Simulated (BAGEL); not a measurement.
**C3H4 (propyne) at HF/3-21G (density fitting with cc-pvqz-jkfit)**

Aim: the vertical ionisation energy of C3H4 (propyne) at HF/3-21G (density fitting with cc-pvqz-jkfit), from 2 runs. 

The calculation is run with BAGEL 1.2.2.

11 further runs of the same task are left out: 11 that didn't finish.

**Measured values to compare with.**

NIST CCCBDB quotes, for the gas: dipole moment 0.78 D.

The runs below are set against these values where they give the same quantity.

## Step 1: The system as given

C3H4 has 7 atoms, charge 0, and is taken as a singlet. SMILES: `C#CC`. The shape is that of a PBE0-D4/def2-TZVP optimisation.

Bond lengths: C1–C2 1.200 Å, C2–C3 1.449 Å, C1–H4 1.064 Å, C3–H5 1.093 Å, C3–H6 1.093 Å, C3–H7 1.093 Å. Angles: C1–C2–C3 180.0°, C2–C1–H4 180.0°, C2–C3–H5 110.9°, C2–C3–H6 110.9°, C2–C3–H7 110.9°, H5–C3–H6 108.0°, H5–C3–H7 108.0°, H6–C3–H7 108.0°.

## Step 2: A single-point energy at HF/3-21G (density fitting with cc-pvqz-jkfit)

job.json

```json
{ "bagel" : [

{
  "title" : "molecule",
  "basis" : "3-21g",
  "df_basis" : "cc-pvqz-jkfit",
  "angstrom" : "true",
  "geometry" : [
    { "atom" : "C", "xyz" : [      -1.347190,      -0.669570,      -0.791960 ] },
    { "atom" : "C", "xyz" : [      -0.396330,      -0.196990,      -0.233110 ] },
    { "atom" : "C", "xyz" : [       0.752130,       0.373790,       0.442180 ] },
    { "atom" : "H", "xyz" : [      -2.190260,      -1.088470,      -1.287720 ] },
    { "atom" : "H", "xyz" : [       1.261230,       1.096880,      -0.199350 ] },
    { "atom" : "H", "xyz" : [       0.449670,       0.887820,       1.357540 ] },
    { "atom" : "H", "xyz" : [       1.470770,      -0.403460,       0.712420 ] }
  ]
},

{
  "title" : "hf"
},

{
  "title" : "print",
  "file" : "orbitals.molden",
  "orbitals" : "true"
}

]}
```

The run is started by

```console
BAGEL_NUM_THREADS=1 BAGEL job.json > job.out
```

Log:

```text
* using 1 threads per process

  ===============================================================
  ===============================================================

  *** Geometry ***

  { "atom" : "C", "xyz" : [     -2.545820,     -1.265304,     -1.496588 ] },
  { "atom" : "C", "xyz" : [     -0.748955,     -0.372257,     -0.440514 ] },
  { "atom" : "C", "xyz" : [      1.421320,      0.706361,      0.835599 ] },
  { "atom" : "H", "xyz" : [     -4.138992,     -2.056910,     -2.433438 ] },
  { "atom" : "H", "xyz" : [      2.383379,      2.072803,     -0.376717 ] },
  { "atom" : "H", "xyz" : [      0.849753,      1.677737,      2.565379 ] },
  { "atom" : "H", "xyz" : [      2.779352,     -0.762429,      1.346279 ] },

  Number of auxiliary basis functions:      522

  Since a DF basis is specified, we compute 2- and 3-index integrals:
    o Being stored without compression. Storage requirement is 0.005 GB

  Number of basis functions:       35
  Number of electrons      :       22

    * METHOD: MOLECULE                             0.20

  *** RHF ***

  === Nuclear Repulsion ===
    58.9453437816

      * DIIS with orbital gradients will be used.

  === RHF iteration (3-21g) ===
      0       -115.16898426          0.02139124           0.02
      1       -115.22061346          0.00539681           0.02
      2       -115.22410276          0.00202650           0.02
      3       -115.22453886          0.00085065           0.02
      4       -115.22460364          0.00007408           0.02
      5       -115.22460499          0.00001171           0.02
      6       -115.22460501          0.00000303           0.02
      7       -115.22460502          0.00000091           0.02
      8       -115.22460502          0.00000011           0.02
      9       -115.22460502          0.00000005           0.02
     10       -115.22460502          0.00000003           0.02
     11       -115.22460502          0.00000000           0.02
    * SCF iteration converged.

    * Permanent dipole moment:
           (   -0.215610,    -0.107207,    -0.126744) a.u.

    * METHOD: HF                                   0.24

    * METHOD: PRINT                                0.00

  ===============================================================
```

Run time: 0.56 s. Hardware: 1 thread of Arm Neoverse V1, shared host.

## Step 3: The doublet cation, same level

hf.json

```json
{ "bagel" : [

{
  "title" : "molecule",
  "basis" : "3-21g",
  "df_basis" : "cc-pvqz-jkfit",
  "angstrom" : true,
  "geometry" : [
    { "atom" : "C", "xyz" : [      -1.347190,      -0.669570,      -0.791960 ] },
    { "atom" : "C", "xyz" : [      -0.396330,      -0.196990,      -0.233110 ] },
    { "atom" : "C", "xyz" : [       0.752130,       0.373790,       0.442180 ] },
    { "atom" : "H", "xyz" : [      -2.190260,      -1.088470,      -1.287720 ] },
    { "atom" : "H", "xyz" : [       1.261230,       1.096880,      -0.199350 ] },
    { "atom" : "H", "xyz" : [       0.449670,       0.887820,       1.357540 ] },
    { "atom" : "H", "xyz" : [       1.470770,      -0.403460,       0.712420 ] }
  ]
},

{ "title" : "uhf", "charge" : 1, "nopen" : 1 },

{ "title" : "print", "file" : "orbitals.molden", "orbitals" : true }

]}
```

The run is started by

```console
BAGEL_NUM_THREADS=1 BAGEL hf.json > hf.out
```

Log:

```text
* using 1 threads per process

  ===============================================================
  ===============================================================

  *** Geometry ***

  { "atom" : "C", "xyz" : [     -2.545820,     -1.265304,     -1.496588 ] },
  { "atom" : "C", "xyz" : [     -0.748955,     -0.372257,     -0.440514 ] },
  { "atom" : "C", "xyz" : [      1.421320,      0.706361,      0.835599 ] },
  { "atom" : "H", "xyz" : [     -4.138992,     -2.056910,     -2.433438 ] },
  { "atom" : "H", "xyz" : [      2.383379,      2.072803,     -0.376717 ] },
  { "atom" : "H", "xyz" : [      0.849753,      1.677737,      2.565379 ] },
  { "atom" : "H", "xyz" : [      2.779352,     -0.762429,      1.346279 ] },

  Number of auxiliary basis functions:      522

  Since a DF basis is specified, we compute 2- and 3-index integrals:
    o Being stored without compression. Storage requirement is 0.005 GB

  Number of basis functions:       35
  Number of electrons      :       22

    * METHOD: MOLECULE                             0.19

  *** Open-shell HF ***

  === Nuclear Repulsion ===
    58.9453437816

      * DIIS with orbital gradients will be used.

  === UHF iteration (3-21g) ===
      0       -114.82797294          0.03634230           0.03
      1       -114.87699539          0.00939755           0.03
      2       -114.88131260          0.00356287           0.03
      3       -114.88223041          0.00158311           0.03
      4       -114.88245044          0.00070003           0.03
      5       -114.88252404          0.00021613           0.03
      6       -114.88253639          0.00006713           0.03
      7       -114.88254021          0.00004216           0.03
      8       -114.88254403          0.00003230           0.03
      9       -114.88254872          0.00002308           0.03
     10       -114.88255421          0.00001047           0.03
     11       -114.88255583          0.00000431           0.03
     12       -114.88255620          0.00000219           0.03
     13       -114.88255628          0.00000138           0.03
     14       -114.88255635          0.00000052           0.03
     15       -114.88255637          0.00000032           0.03
     16       -114.88255637          0.00000025           0.03
     17       -114.88255637          0.00000023           0.03
     18       -114.88255637          0.00000017           0.03
     19       -114.88255638          0.00000008           0.03
     20       -114.88255638          0.00000006           0.03
     21       -114.88255638          0.00000004           0.03
     22       -114.88255638          0.00000004           0.03
     23       -114.88255638          0.00000004           0.03
     24       -114.88255638          0.00000004           0.03
     25       -114.88255638          0.00000004           0.03
     26       -114.88255638          0.00000004           0.03
     27       -114.88255638          0.00000004           0.03
     28       -114.88255638          0.00000004           0.03
     29       -114.88255638          0.00000004           0.03
     30       -114.88255638          0.00000004           0.03
     31       -114.88255638          0.00000004           0.03
     32       -114.88255638          0.00000004           0.03
     33       -114.88255638          0.00000004           0.03
     34       -114.88255638          0.00000004           0.03
     35       -114.88255638          0.00000004           0.03
     36       -114.88255638          0.00000004           0.03
     37       -114.88255638          0.00000004           0.03
     38       -114.88255638          0.00000004           0.03
     39       -114.88255638          0.00000004           0.03
     40       -114.88255638          0.00000007           0.03
     41       -114.88255638          0.00000011           0.03
     42       -114.88255638          0.00000015           0.03
     43       -114.88255638          0.00000007           0.03
     44       -114.88255638          0.00000010           0.03
     45       -114.88255638          0.00000005           0.03
     46       -114.88255638          0.00000013           0.03
     47       -114.88255638          0.00000004           0.03
     48       -114.88255638          0.00000004           0.03
     49       -114.88255638          0.00000004           0.03
     50       -114.88255638          0.00000013           0.03
     51       -114.88255638          0.00000004           0.03
     52       -114.88255638          0.00000051           0.03
     53       -114.88255638          0.00000008           0.03
     54       -114.88255638          0.00000004           0.03
     55       -114.88255638          0.00000010           0.03
     56       -114.88255638          0.00000152           0.03
     57       -114.88255638          0.00000146           0.03
     58       -114.88255638          0.00000104           0.03
     59       -114.88255639          0.00000282           0.03
     60       -114.88255638          0.00000005           0.03
     61       -114.88255638          0.00000013           0.03
     62       -114.88255638          0.00000007           0.03
     63       -114.88255639          0.00000102           0.03
     64       -114.88255639          0.00000036           0.03
     65       -114.88255639          0.00000240           0.03
     66       -114.88255639          0.00000206           0.03
     67       -114.88255640          0.00000328           0.03
     68       -114.88255639          0.00000101           0.03
     69       -114.88255638          0.00001417           0.03
     70       -114.88255639          0.00000007           0.03
     71       -114.88255639          0.00000004           0.03
     72       -114.88255640          0.00000003           0.03
     73       -114.88255640          0.00000019           0.03
     74       -114.88255640          0.00000018           0.03
     75       -114.88255640          0.00000102           0.03
     76       -114.88255640          0.00000059           0.03
     77       -114.88255640          0.00000020           0.03
     78       -114.88255640          0.00000002           0.03
     79       -114.88255640          0.00000005           0.03
     80       -114.88255640          0.00000003           0.03
     81       -114.88255640          0.00000002           0.03
     82       -114.88255640          0.00000002           0.03
     83       -114.88255640          0.00000003           0.03
     84       -114.88255640          0.00000054           0.03
     85       -114.88255640          0.00000054           0.03
     86       -114.88255640          0.00000053           0.03
     87       -114.88255640          0.00000028           0.03
     88       -114.88255640          0.00000029           0.03
     89       -114.88255640          0.00000006           0.03
     90       -114.88255640          0.00000072           0.03
     91       -114.88255640          0.00000026           0.03
     92       -114.88255640          0.00000008           0.03
     93       -114.88255640          0.00000045           0.03
     94       -114.88255640          0.00000001           0.03
     95       -114.88255640          0.00000004           0.03
     96       -114.88255640          0.00000001           0.03
     97       -114.88255640          0.00000001           0.03
     98       -114.88255640          0.00000001           0.03
     99       -114.88255640          0.00000001           0.03
    * SCF iteration converged.

    * S^2 (UHF) is 0.7553

    * Permanent dipole moment:
           (    0.519466,     0.240418,     0.272858) a.u.

    * METHOD: UHF                                  2.78

    * METHOD: PRINT                                0.00

  ===============================================================
```

Run time: 3.3 s. Hardware: 1 thread of Arm Neoverse V1, shared host.

## Step 4: What came out

At HF/3-21G (density fitting with cc-pvqz-jkfit):

```
                                          quantity          value
                        singlet C3H4: total energy  -115.22461 Eh
                       singlet C3H4: dipole moment         0.69 D
                         singlet C3H4: HOMO energy      -10.42 eV
                         singlet C3H4: LUMO energy        6.18 eV
                       singlet C3H4: HOMO–LUMO gap       16.61 eV
                      doublet cation: total energy  -114.88256 Eh
                              doublet cation: ⟨S²⟩          0.755
vertical ionisation energy (to the doublet cation)       9.308 eV
```

**Reading.** The vertical ionisation energy comes to 9.31 eV (215 kcal/mol). The negative HOMO energy of the first species, 10.42 eV, lies 1.12 eV above that difference. At HF/3-21G: The measured dipole moment is 0.78 D (NIST CCCBDB); the computed value is 0.09 D (11 %) too low.
